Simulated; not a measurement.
**CNO radical: energies up the ladder**

Aim: energies up the ladder, for CNO radical, with the cost of each level. Spin multiplicity 2.

Program: an electronic-structure code. Level of theory: the levels named in each step. These are calculated values, not measurements.

**The experiment to reproduce.**

From NIST CCCBDB Release 22 (SRD 101), experimental dipoles, for the gas of CNO: dipole moment 0.64 D.

The runs below are set against these values where they give the same quantity.

### 1 The starting structure

Bond lengths: N1–C2 1.198 Å, C2–O3 1.162 Å. Angles: N1–C2–O3 180.0°.

As a file:

```xyz
3

N     0.0000    0.0000   -1.1862
C     0.0000    0.0000    0.0120
O     0.0000    0.0000    1.1742
```

### 2 A rough first relaxation, PBE-D4/def2-SVP

This run stands in another session on the same molecule. It ended at:

```xyz
3

N     0.0000    0.0000   -1.2223
C     0.0000    0.0000    0.0149
O     0.0000    0.0000    1.2074
```

### 3 Relaxation, PBE0-D4/def2-TZVPP

This run stands in another session on the same molecule. It ended at:

```xyz
3

N     0.0000    0.0000   -1.2050
C     0.0000    0.0000    0.0172
O     0.0000    0.0000    1.1878
```

### 4 Frequencies, PBE0-D4/def2-TZVPP

input.yaml

```yaml
crystal:
  periodic: [false, false, false]
  atoms:
    - { symbol: "N", position_ang: [0.0, 0.0, -1.20498596] }
    - { symbol: C, position_ang: [0.0, 0.0, 0.01719944] }
    - { symbol: O, position_ang: [0.0, 0.0, 1.18778653] }
magnetization:
  spin_polarized: true
  initial_magnetization: 1
basis:
  gaussian: { orbitals: def2-TZVPP }
hamiltonian:
  xc: pbe0
  dispersion: d4
phonons: {}
```

Run with:

```
dft run input.yaml --threads 2 --pin off --max-ram 5120MiB --backend cpu --events-out ev --progress --plain --runs-dir out
```

What it wrote, cut to the lines that bear on the results:

```text
Warning: RAYON_NUM_THREADS=2 ignored (pool sized by the plan → 2); use --threads N
[...]
Functional definition: PBE0
[...]
486 factors; their error is unknown
[...]
mean field -4568.38459454 eV, -167.8850372872 hartree, gradient 2.9e-5 eV, S^2 0.765029; 0 other end points of the search recorded, 0 dependent functions left out
[...]
reference -4568.38461114 eV, -167.8850378972 hartree; 11, 10 occupied and 82, 83 virtual orbitals, 486 factors
[...]
486 factors; their error is unknown
mean field -4568.38458815 eV, -167.8850370522 hartree, gradient 2.2e-6 eV, S^2 0.765029; 0 other end points of the search recorded, 0 dependent functions left out
[...]
486 factors; their error is unknown
[...]
mean field -4568.38431121 eV, -167.8850268749 hartree, gradient 2.2e-6 eV, S^2 0.764787; 0 other end points of the search recorded, 0 dependent functions left out
[...]
reference -4568.38432780 eV, -167.8850274845 hartree; 11, 10 occupied and 82, 83 virtual orbitals, 486 factors
Total energy: -4568.40845005 eV, -167.8859139608 hartree
Atom 0 at     0.000000     0.000000    -1.204986 Å, force     0.000000    -0.000000     0.000067 eV/Å
Atom 1 at     0.000000     0.000000     0.017199 Å, force    -0.000000     0.000000    -0.000056 eV/Å
Atom 2 at     0.000000     0.000000     1.187787 Å, force     0.000000    -0.000000    -0.000011 eV/Å
Dipole moment:    -0.000000     0.000000     0.154280 e Å
Vibrations: 520.86 606.78 1315.12 2032.48 cm⁻¹, zero-point energy 0.277430 eV
```

Run time: 15 s. Hardware: 2 threads of Arm Neoverse V2, shared host; peak memory 0.14 GiB.

Harmonic frequencies (cm⁻¹; negative: imaginary): 521, 607, 1315, 2032.

### 5 Single point, PBE-D4/def2-TZVPP

input.yaml: that of step 4 with these lines changed.

```diff
@@ -12,4 +12,3 @@
 hamiltonian:
-  xc: pbe0
+  xc: pbe
   dispersion: d4
-phonons: {}
```

Run with:

```
dft run input.yaml --threads 2 --pin off --max-ram 5120MiB --backend cpu --events-out ev --progress --plain --runs-dir out
```

What it wrote, cut to the lines that bear on the results:

```text
Warning: RAYON_NUM_THREADS=2 ignored (pool sized by the plan → 2); use --threads N
[...]
Functional definition: PBE
[...]
486 factors; their error is unknown
[...]
mean field -4568.65403662 eV, -167.8949391010 hartree, gradient 1.0e-5 eV, S^2 0.755527; 1 other end points of the search recorded, 0 dependent functions left out
reference -4568.65405895 eV, -167.8949399215 hartree; 11, 10 occupied and 82, 83 virtual orbitals, 486 factors
Total energy: -4568.68330638 eV, -167.8960147446 hartree
```

Wall time 1.6 s (2 threads of Arm Neoverse V2, shared host); peak memory 0.12 GiB.

### 6 Single point, r2SCAN-D4/def2-TZVPP

input.yaml: that of step 5 with these lines changed.

```diff
@@ -12,3 +12,3 @@
 hamiltonian:
-  xc: pbe
+  xc: r2scan
   dispersion: d4
```

Run with:

```
dft run input.yaml --threads 2 --pin off --max-ram 5120MiB --backend cpu --events-out ev --progress --plain --runs-dir out
```

What it wrote, cut to the lines that bear on the results:

```text
Warning: RAYON_NUM_THREADS=2 ignored (pool sized by the plan → 2); use --threads N
[...]
Functional definition: r2SCAN
[...]
486 factors; their error is unknown
[...]
mean field -4571.25098103 eV, -167.9903750477 hartree, gradient 2.1e-5 eV, S^2 0.763281; 1 other end points of the search recorded, 0 dependent functions left out
reference -4571.25098747 eV, -167.9903752844 hartree; 11, 10 occupied and 82, 83 virtual orbitals, 486 factors
Total energy: -4571.25760135 eV, -167.9906183399 hartree
```

It took 2.8 s on 2 threads of Arm Neoverse V2, shared host; peak memory 0.14 GiB.

### 7 Single point, B3LYP-D4/def2-TZVPP

input.yaml: that of step 6 with these lines changed.

```diff
@@ -12,3 +12,3 @@
 hamiltonian:
-  xc: r2scan
+  xc: { name: B3LYP }
   dispersion: d4
```

Run with:

```
dft run input.yaml --threads 2 --pin off --max-ram 5120MiB --backend cpu --events-out ev --progress --plain --runs-dir out
```

What it wrote, cut to the lines that bear on the results:

```text
Warning: RAYON_NUM_THREADS=2 ignored (pool sized by the plan → 2); use --threads N
[...]
Functional definition: B3LYP
[...]
486 factors; their error is unknown
[...]
mean field -4573.54154148 eV, -168.0745515918 hartree, gradient 4.4e-5 eV, S^2 0.762012; 0 other end points of the search recorded, 0 dependent functions left out
reference -4573.54170410 eV, -168.0745575678 hartree; 11, 10 occupied and 82, 83 virtual orbitals, 486 factors
Total energy: -4573.58922571 eV, -168.0763039549 hartree
```

Wall time 1 s (2 threads of Arm Neoverse V2, shared host); peak memory 0.12 GiB.

### 8 Single point, wB97M-V/def2-TZVPP

input.yaml: that of step 7 with these lines changed.

```diff
@@ -12,3 +12,2 @@
 hamiltonian:
-  xc: { name: B3LYP }
-  dispersion: d4
+  xc: { name: wB97M-V }
```

Run with:

```
dft run input.yaml --threads 2 --pin off --max-ram 5120MiB --backend cpu --events-out ev --progress --plain --runs-dir out
```

What it wrote, cut to the lines that bear on the results:

```text
Warning: RAYON_NUM_THREADS=2 ignored (pool sized by the plan → 2); use --threads N
[...]
Functional definition: wB97M-V
[...]
  gx(w, u) = 1 - cx + cx01*u + cx10*w
  gss(w, u) = css00 + css04*u^4 + css10*w + css20*w^2 + css43*w^4*u^3
  gos(w, u) = cos00 + cos10*w + (cos20 + cos21*u)*w^2 + (cos60 + cos61*u)*w^6
[...]
      + integral(e_c_pw_mod_opposite_spin*gos(b97_w_opposite, b97_u_opposite)) + vv10(b, c)
486 factors; their error is unknown
96 factors; integrals over basis functions are off by at most 5.6e-5 eV
[...]
mean field -4572.29537762 eV, -168.0287559146 hartree, gradient 8.5e-5 eV, S^2 0.763827; 0 other end points of the search recorded, 0 dependent functions left out
reference -4572.29540301 eV, -168.0287568474 hartree; 11, 10 occupied and 82, 83 virtual orbitals, 486 factors
Total energy: -4572.29540301 eV, -168.0287568474 hartree
```

It took 3.4 s on 2 threads of Arm Neoverse V2, shared host; peak memory 0.19 GiB.

### 9 Single point, B2PLYP/def2-TZVPP

input.yaml: that of step 8 with these lines changed.

```diff
@@ -12,2 +12,2 @@
 hamiltonian:
-  xc: { name: wB97M-V }
+  xc: { name: B2PLYP }
```

Run with:

```
dft run input.yaml --threads 2 --pin off --max-ram 5120MiB --backend cpu --events-out ev --progress --plain --runs-dir out
```

What it wrote, cut to the lines that bear on the results:

```text
Warning: RAYON_NUM_THREADS=2 ignored (pool sized by the plan → 2); use --threads N
[...]
Functional definition: B2PLYP
[...]
605 factors; integrals over basis functions are off by at most 1.3e-3 eV
[...]
mean field -4565.55754114 eV, -167.7811449909 hartree, gradient 7.3e-6 eV, S^2 0.781779; 0 other end points of the search recorded, 0 dependent functions left out
3 core orbitals not correlated: weight in the atoms' cores, before any rotation towards them, 1.000 or more for the frozen orbitals, at most 0.000 for the correlated occupied ones
reference -4565.55764443 eV, -167.7811487865 hartree; 8, 7 occupied and 82, 83 virtual orbitals, 605 factors
second order -17.70704941 eV of doubles, -0.00000000 eV of singles
Total energy: -4570.33854777 eV, -167.9568437437 hartree
```

Wall time 1.6 s (2 threads of Arm Neoverse V2, shared host); peak memory 0.13 GiB.

### 10 Single point, LDA/def2-TZVPP

input.yaml: that of step 9 with these lines changed.

```diff
@@ -12,2 +12,2 @@
 hamiltonian:
-  xc: { name: B2PLYP }
+  xc: lda
```

Run with:

```
dft run input.yaml --threads 2 --pin off --max-ram 5120MiB --backend cpu --events-out ev --progress --plain --runs-dir out
```

What it wrote, cut to the lines that bear on the results:

```text
Warning: RAYON_NUM_THREADS=2 ignored (pool sized by the plan → 2); use --threads N
[...]
Functional definition: SPW92
[...]
486 factors; their error is unknown
[...]
mean field -4537.48353833 eV, -166.7494444169 hartree, gradient 4.0e-5 eV, S^2 0.753515; 1 other end points of the search recorded, 0 dependent functions left out
reference -4537.48355894 eV, -166.7494451744 hartree; 11, 10 occupied and 82, 83 virtual orbitals, 486 factors
Total energy: -4537.48355894 eV, -166.7494451744 hartree
```

Wall time 0.68 s (2 threads of Arm Neoverse V2, shared host); peak memory 0.11 GiB.

### 11 Single point, PBE0-D4/def2-SVP

input.yaml: that of step 10 with these lines changed.

```diff
@@ -10,4 +10,5 @@
 basis:
-  gaussian: { orbitals: def2-TZVPP }
+  gaussian: { orbitals: def2-SVP }
 hamiltonian:
-  xc: lda
+  xc: pbe0
+  dispersion: d4
```

Run with:

```
dft run input.yaml --threads 2 --pin off --max-ram 5120MiB --backend cpu --events-out ev --progress --plain --runs-dir out
```

What it wrote, cut to the lines that bear on the results:

```text
Warning: RAYON_NUM_THREADS=2 ignored (pool sized by the plan → 2); use --threads N
[...]
Functional definition: PBE0
[...]
414 factors; integrals over basis functions are off by at most 1.3e-3 eV
[...]
mean field -4563.00959407 eV, -167.6875096629 hartree, gradient 2.5e-5 eV, S^2 0.765149; 0 other end points of the search recorded, 0 dependent functions left out
reference -4563.00960450 eV, -167.6875100464 hartree; 11, 10 occupied and 31, 32 virtual orbitals, 414 factors
Total energy: -4563.03344340 eV, -167.6883861099 hartree
```

It took 0.59 s on 2 threads of Arm Neoverse V2, shared host; peak memory 0.085 GiB.

### 12 Single point, PBE-D4/def2-SVP

input.yaml: that of step 11 with these lines changed.

```diff
@@ -12,3 +12,3 @@
 hamiltonian:
-  xc: pbe0
+  xc: pbe
   dispersion: d4
```

Run with:

```
dft run input.yaml --threads 2 --pin off --max-ram 5120MiB --backend cpu --events-out ev --progress --plain --runs-dir out
```

What it wrote, cut to the lines that bear on the results:

```text
Warning: RAYON_NUM_THREADS=2 ignored (pool sized by the plan → 2); use --threads N
[...]
Functional definition: PBE
[...]
473 factors; their error is unknown
[...]
mean field -4563.28064862 eV, -167.6974707341 hartree, gradient 5.1e-5 eV, S^2 0.755301; 3 other end points of the search recorded, 0 dependent functions left out
reference -4563.28066258 eV, -167.6974712473 hartree; 11, 10 occupied and 31, 32 virtual orbitals, 473 factors
Total energy: -4563.30991001 eV, -167.6985460704 hartree
```

Wall time 0.64 s (2 threads of Arm Neoverse V2, shared host); peak memory 0.087 GiB.

### 13 Single point, CCSD(T)/def2-TZVPP

input.yaml: that of step 12 with these lines changed.

```diff
@@ -10,5 +10,6 @@
 basis:
-  gaussian: { orbitals: def2-SVP }
-hamiltonian:
-  xc: pbe
-  dispersion: d4
+  gaussian: { orbitals: def2-TZVPP }
+correlation:
+  method: ccsd_t
+scf:
+  omitted_lower_state_checks: [cluster_reference]
```

Run with:

```
dft run input.yaml --threads 2 --pin off --max-ram 5120MiB --backend cpu --events-out ev --progress --plain --runs-dir out
```

What it wrote, cut to the lines that bear on the results:

```text
Warning: RAYON_NUM_THREADS=2 ignored (pool sized by the plan → 2); use --threads N
[...]
Functional definition: HF
[...]
605 factors; integrals over basis functions are off by at most 1.3e-3 eV
[...]
mean field -4549.69770488 eV, -167.1983067585 hartree, gradient 1.5e-6 eV, S^2 0.838714; 2 other end points of the search recorded, 0 dependent functions left out
3 core orbitals not correlated: weight in the atoms' cores, before any rotation towards them, 1.000 or more for the frozen orbitals, at most 0.000 for the correlated occupied ones
reference -4549.69770488 eV, -167.1983067585 hartree; 8, 7 occupied and 82, 83 virtual orbitals, 605 factors
second order -14.08935619 eV of doubles, -0.00000000 eV of singles
cycle   1  -13.85183994 eV  change    2.4e-1 eV  update   1.1e-1
[...]
cycle  12  -14.46866813 eV  change    1.4e-5 eV  update   1.1e-5
perturbative correction -0.70665931 eV, -0.0259692507 hartree
Total energy: -4564.87303232 eV, -167.7559897558 hartree
Checks for a lower state left out: cluster_reference
```

It took 4.4 s on 2 threads of Arm Neoverse V2, shared host; peak memory 0.46 GiB.

### 14 Single point, CCSD(T)/def2-QZVPP

input.yaml: that of step 13 with these lines changed.

```diff
@@ -10,3 +10,3 @@
 basis:
-  gaussian: { orbitals: def2-TZVPP }
+  gaussian: { orbitals: def2-QZVPP.json }
 correlation:
```

Run with:

```
dft run input.yaml --threads 2 --pin off --max-ram 5120MiB --backend cpu --events-out ev --progress --plain --runs-dir out
```

What it wrote, cut to the lines that bear on the results:

```text
Warning: RAYON_NUM_THREADS=2 ignored (pool sized by the plan → 2); use --threads N
[...]
Functional definition: HF
[...]
1082 factors; integrals over basis functions are off by at most 1.0e-3 eV
[...]
mean field -4549.88502381 eV, -167.2051906020 hartree, gradient 1.3e-6 eV, S^2 0.839001; 2 other end points of the search recorded, 0 dependent functions left out
3 core orbitals not correlated: weight in the atoms' cores, before any rotation towards them, 1.000 or more for the frozen orbitals, at most 0.000 for the correlated occupied ones
reference -4549.88502381 eV, -167.2051906020 hartree; 8, 7 occupied and 160, 161 virtual orbitals, 1082 factors
second order -15.15441505 eV of doubles, -0.00000000 eV of singles
cycle   1  -14.75204786 eV  change    4.0e-1 eV  update   1.1e-1
[...]
cycle  12  -15.38243048 eV  change    1.3e-5 eV  update   1.2e-5
perturbative correction -0.78353230 eV, -0.0287942808 hartree
Total energy: -4566.05098658 eV, -167.7992787763 hartree
Checks for a lower state left out: cluster_reference
```

It took 22 s on 2 threads of Arm Neoverse V2, shared host; peak memory 1.8 GiB.

### 15 Extrapolation to the basis-set limit

CCSD(T)/CBS estimate, frozen core: CCSD(T) correlation extrapolated, from def2-TZVPP and def2-QZVPP: mean field -4549.9108 eV, total -4566.8106 eV. The exponents are 7.88 (mean field) and 2.97 (correlation).

### 16 The cation of multiplicity 1 at the same geometry, PBE0-D4/def2-TZVPP

input.yaml

```yaml
crystal:
  periodic: [false, false, false]
  atoms:
    - { symbol: "N", position_ang: [0.0, 0.0, -1.20498596] }
    - { symbol: C, position_ang: [0.0, 0.0, 0.01719944] }
    - { symbol: O, position_ang: [0.0, 0.0, 1.18778653] }
total_charge: 1
basis:
  gaussian: { orbitals: def2-TZVPP }
hamiltonian:
  xc: pbe0
  dispersion: d4
```

Run with:

```
dft run input.yaml --threads 2 --pin off --max-ram 5120MiB --backend cpu --events-out ev --progress --plain --runs-dir out
```

What it wrote, cut to the lines that bear on the results:

```text
Warning: RAYON_NUM_THREADS=2 ignored (pool sized by the plan → 2); use --threads N
[...]
Functional definition: PBE0
[...]
486 factors; their error is unknown
[...]
mean field -4554.65104330 eV, -167.3803385880 hartree, gradient 2.7e-5 eV, S^2 0.000000; 0 other end points of the search recorded, 0 dependent functions left out
reference -4554.65105767 eV, -167.3803391162 hartree; 10, 10 occupied and 83, 83 virtual orbitals, 486 factors
Total energy: -4554.66902328 eV, -167.3809993401 hartree
```

It took 1 s on 2 threads of Arm Neoverse V2, shared host; peak memory 0.11 GiB.

### 17 The cation of multiplicity 1 at the same geometry, PBE-D4/def2-TZVPP

input.yaml: that of step 16 with these lines changed.

```diff
@@ -10,3 +10,3 @@
 hamiltonian:
-  xc: pbe0
+  xc: pbe
   dispersion: d4
```

Run with:

```
dft run input.yaml --threads 2 --pin off --max-ram 5120MiB --backend cpu --events-out ev --progress --plain --runs-dir out
```

What it wrote, cut to the lines that bear on the results:

```text
Warning: RAYON_NUM_THREADS=2 ignored (pool sized by the plan → 2); use --threads N
[...]
Functional definition: PBE
[...]
486 factors; their error is unknown
[...]
mean field -4555.15730955 eV, -167.3989435296 hartree, gradient 1.3e-5 eV, S^2 0.000000; 3 other end points of the search recorded, 0 dependent functions left out
reference -4555.15732893 eV, -167.3989442417 hartree; 10, 10 occupied and 83, 83 virtual orbitals, 486 factors
Total energy: -4555.17937703 eV, -167.3997544942 hartree
```

Wall time 1.2 s (2 threads of Arm Neoverse V2, shared host); peak memory 0.1 GiB.

### 18 The cation of multiplicity 1 at the same geometry, r2SCAN-D4/def2-TZVPP

input.yaml: that of step 17 with these lines changed.

```diff
@@ -10,3 +10,3 @@
 hamiltonian:
-  xc: pbe
+  xc: r2scan
   dispersion: d4
```

Run with:

```
dft run input.yaml --threads 2 --pin off --max-ram 5120MiB --backend cpu --events-out ev --progress --plain --runs-dir out
```

What it wrote, cut to the lines that bear on the results:

```text
Warning: RAYON_NUM_THREADS=2 ignored (pool sized by the plan → 2); use --threads N
[...]
Functional definition: r2SCAN
[...]
486 factors; their error is unknown
[...]
mean field -4557.47242414 eV, -167.4840224215 hartree, gradient 1.4e-5 eV, S^2 0.000000; 3 other end points of the search recorded, 0 dependent functions left out
reference -4557.47242948 eV, -167.4840226177 hartree; 10, 10 occupied and 83, 83 virtual orbitals, 486 factors
Total energy: -4557.47740748 eV, -167.4842055558 hartree
```

Run time: 2 s. Hardware: 2 threads of Arm Neoverse V2, shared host; peak memory 0.11 GiB.

### 19 The cation of multiplicity 1 at the same geometry, B3LYP-D4/def2-TZVPP

input.yaml: that of step 18 with these lines changed.

```diff
@@ -10,3 +10,3 @@
 hamiltonian:
-  xc: r2scan
+  xc: { name: B3LYP }
   dispersion: d4
```

Run with:

```
dft run input.yaml --threads 2 --pin off --max-ram 5120MiB --backend cpu --events-out ev --progress --plain --runs-dir out
```

What it wrote, cut to the lines that bear on the results:

```text
Warning: RAYON_NUM_THREADS=2 ignored (pool sized by the plan → 2); use --threads N
[...]
Functional definition: B3LYP
[...]
486 factors; their error is unknown
[...]
mean field -4559.88616960 eV, -167.5727259308 hartree, gradient 7.8e-5 eV, S^2 0.000000; 0 other end points of the search recorded, 0 dependent functions left out
reference -4559.88631362 eV, -167.5727312236 hartree; 10, 10 occupied and 83, 83 virtual orbitals, 486 factors
Total energy: -4559.92214521 eV, -167.5740480102 hartree
```

Wall time 0.6 s (2 threads of Arm Neoverse V2, shared host); peak memory 0.1 GiB.

### 20 The cation of multiplicity 1 at the same geometry, wB97M-V/def2-TZVPP

input.yaml: that of step 19 with these lines changed.

```diff
@@ -10,3 +10,2 @@
 hamiltonian:
-  xc: { name: B3LYP }
-  dispersion: d4
+  xc: { name: wB97M-V }
```

Run with:

```
dft run input.yaml --threads 2 --pin off --max-ram 5120MiB --backend cpu --events-out ev --progress --plain --runs-dir out
```

What it wrote, cut to the lines that bear on the results:

```text
Warning: RAYON_NUM_THREADS=2 ignored (pool sized by the plan → 2); use --threads N
[...]
Functional definition: wB97M-V
[...]
  gx(w, u) = 1 - cx + cx01*u + cx10*w
  gss(w, u) = css00 + css04*u^4 + css10*w + css20*w^2 + css43*w^4*u^3
  gos(w, u) = cos00 + cos10*w + (cos20 + cos21*u)*w^2 + (cos60 + cos61*u)*w^6
[...]
      + integral(e_c_pw_mod_opposite_spin*gos(b97_w_opposite, b97_u_opposite)) + vv10(b, c)
486 factors; their error is unknown
96 factors; integrals over basis functions are off by at most 5.6e-5 eV
[...]
mean field -4558.83576084 eV, -167.5341241210 hartree, gradient 5.2e-5 eV, S^2 0.000000; 0 other end points of the search recorded, 0 dependent functions left out
reference -4558.83578470 eV, -167.5341249977 hartree; 10, 10 occupied and 83, 83 virtual orbitals, 486 factors
Total energy: -4558.83578470 eV, -167.5341249977 hartree
```

It took 1.6 s on 2 threads of Arm Neoverse V2, shared host; peak memory 0.14 GiB.

### 21 The cation of multiplicity 1 at the same geometry, B2PLYP/def2-TZVPP

input.yaml: that of step 20 with these lines changed.

```diff
@@ -10,2 +10,2 @@
 hamiltonian:
-  xc: { name: wB97M-V }
+  xc: { name: B2PLYP }
```

Run with:

```
dft run input.yaml --threads 2 --pin off --max-ram 5120MiB --backend cpu --events-out ev --progress --plain --runs-dir out
```

What it wrote, cut to the lines that bear on the results:

```text
Warning: RAYON_NUM_THREADS=2 ignored (pool sized by the plan → 2); use --threads N
[...]
Functional definition: B2PLYP
[...]
605 factors; integrals over basis functions are off by at most 1.3e-3 eV
[...]
mean field -4552.03177858 eV, -167.2840823848 hartree, gradient 3.6e-6 eV, S^2 0.000000; 0 other end points of the search recorded, 0 dependent functions left out; unrestricted orbitals would lower it
3 core orbitals not correlated: weight in the atoms' cores, before any rotation towards them, 1.000 or more for the frozen orbitals, at most 0.000 for the correlated occupied ones
reference -4552.03186993 eV, -167.2840857421 hartree; 7, 7 occupied and 83, 83 virtual orbitals, 605 factors
second order -17.94620533 eV of doubles, -0.00000000 eV of singles
Total energy: -4556.87734537 eV, -167.4621536801 hartree
```

Run time: 0.9 s. Hardware: 2 threads of Arm Neoverse V2, shared host; peak memory 0.1 GiB.

(Continued in part 2 of 2.)
